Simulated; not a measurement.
In DFT-PBEsol with PAW potentials, CsCl in the CsCl type structure (Pm-3m) relaxes to a = 4.068 Å. Cs has 8 nearest neighbours from 3.52 Å (cubic); Cl has 8 nearest neighbours from 3.52 Å (cubic). Against the elements it lies at -1.96 eV/atom, with no fitted shifts.

It is gapped at this level: 5.23 eV (direct). The valence maximum lies at Γ and the conduction minimum at Γ. HSE06 on the same cell gives 6.64 eV.

The bulk modulus is 18.5 GPa.

Measured, for comparison: B₀ (GPa) 18.2 [room temperature; as given in arXiv:1605.08080] against 18.5; ΔH_f (eV/atom) -2.29 [room temperature; 298 K; as given in McBride, Gordon, Reno, NASA TM-4513 (1993)] against -1.96. The calculation is for a static lattice.

The PBEsol relaxation kept the symmetry of its start. The references are the lowest solids computed at this level, not always the standard phases (solids in place of the gases). Scalar-relativistic: spin–orbit coupling is off unless named, which matters more the heavier the elements.

Potentials: the later of the program's two PAW sets.
